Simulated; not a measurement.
For corundum (α-Al2O3), PBEsol (plane waves, PAW) gives:

| Property | Result |
|---|---|
| lattice constant a | 4.774 Å |
| lattice parameter c | 13.014 Å |
| cohesive energy | 6.65 eV/atom |
| band gap at the measured cell | 6.15 eV |

Question: What does HSE06 (plane waves, PAW) give for the same quantities?

Answer: 
- lattice constant a: 4.753 Å (decreases by 0.4 %)
- lattice parameter c: 12.979 Å (decreases by 0.3 %)
- cohesive energy: 6.16 eV/atom (shrinks by 0.49 eV/atom)
- band gap at the measured cell: 8.12 eV (rises by 1.97 eV)

For comparison: lattice constant a 4.759 Å (measured, temperature not stated, not corrected to a static lattice; as tabulated in Lallet et al. (2009), arXiv:0801.3594); lattice parameter c 12.991 Å (measured, temperature not stated, not corrected to a static lattice; as tabulated in Lallet et al. (2009), arXiv:0801.3594); cohesive energy 6.43 ± 0.03 eV/atom (worked out here from tabulated enthalpies at 298 K, brought to a static lattice with a Debye model, atoms in their spin–orbit ground levels; inputs from the CRC Handbook).

Changes are worked out from the printed values.

Unless a cell is named, each level is at its own relaxed cell (PBEsol 8.56, HSE06 8.46 Å³/atom).

Density-functional gaps are differences of (generalised) Kohn–Sham levels.

The program's density-functional and Hartree–Fock values are scalar-relativistic unless marked +SOC, with PAW data made under PBE.
